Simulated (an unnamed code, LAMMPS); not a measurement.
**Bulk modulus of bcc K: levels of theory against measurement**

Reference value: 3.8 GPa (measured, corrected for temperature and zero-point phonon effects; as tabulated in Levämäki et al. (2014), arXiv:1402.3671).

**Question.** What do Lennard-Jones uff-vdw, LDA, BLYP, PBE, PBEsol, revPBE, RPBE, PBE-D3(BJ), r²SCAN, HSE06, PBE0 give, and how far is each from the reference?

**Answer.** 
```
level (code)                    value (GPa)  cell (Å³/atom)  error (%)
------------------------------  -----------  --------------  ---------
Lennard-Jones uff-vdw (LAMMPS)          0.4           36.89        -89
LDA (unnamed code)                            4.5           64.15      +18.4
BLYP (unnamed code)                           3.2           75.64      -15.8
PBE (unnamed code)                            3.6           73.75       -5.3
PBEsol (unnamed code)                         3.7           70.91       -2.6
revPBE (unnamed code)                         3.1           79.67      -18.4
RPBE (unnamed code)                           3.1           80.44      -18.4
PBE-D3(BJ) (unnamed code)                     4.2           68.81      +10.5
r²SCAN (unnamed code)                         3.4           76.48      -10.5
HSE06 (unnamed code)                          3.5           75.75       -7.9
PBE0 (unnamed code)                           3.5           75.98       -7.9
```

Leaving aside Lennard-Jones uff-vdw, which can be fitted to such values or carry a doubt: Closest of these to the reference: PBEsol (-2.6 %). Farthest off: LDA (+18.4 %), revPBE (-18.4 %), RPBE (-18.4 %). Within 15 %: PBE, PBEsol, PBE-D3(BJ), r²SCAN, HSE06, PBE0. The lowest first-principles rung that does so: DFT without exact exchange (PBE, PBEsol, PBE-D3(BJ), r²SCAN).

Lennard-Jones uff-vdw: this is a force field's van der Waals term alone, without bonds or charges. Lennard-Jones uff-vdw: pair potentials favour close packing, so symmetry can be all that holds this lattice. Each level is taken at its own relaxed cell. Cutoffs and k meshes differ between the levels. The unnamed code's density-functional and Hartree–Fock values are scalar-relativistic unless marked +SOC, with PAW data made under PBE.

Differences are worked out from the printed values.

The unnamed code is an electronic-structure program.
